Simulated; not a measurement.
Results of HSE06 (PAW) for diamond-structure Ge.

Run with plane-wave cutoff 500 eV, 8×8×8 k mesh, Fermi–Dirac smearing 0.05 eV, scalar-relativistic PAW data made under PBE.

Computed at the level's own relaxed cell.

Problem. Give the computed equilibrium volume per atom, lattice parameter a and band gap.

Solution. 
- equilibrium volume per atom = 22.95 Å³/atom
- lattice parameter a = 5.684 Å
- band gap = 0.70 eV (on the SCF k mesh)

Measured, for comparison: band gap 0.79 eV (measured zero-point renormalisation of 52 meV added back; as tabulated in Miglio et al. (2020), arXiv:2011.12765); equilibrium volume per atom 22.47 Å³/atom, lattice constant a 5.644 Å (static lattice: zero-point anharmonic expansion removed; as tabulated in Mejia-Rodriguez and Trickey (2018), arXiv:1807.09216). Computed less measured: equilibrium volume per atom +2.1 %, lattice constant a +0.7 %.

Spin–orbit coupling is not included.

The computed numbers hold no vibrational or temperature effects.

Cost on a shared machine: around 8 core-minutes (rough).
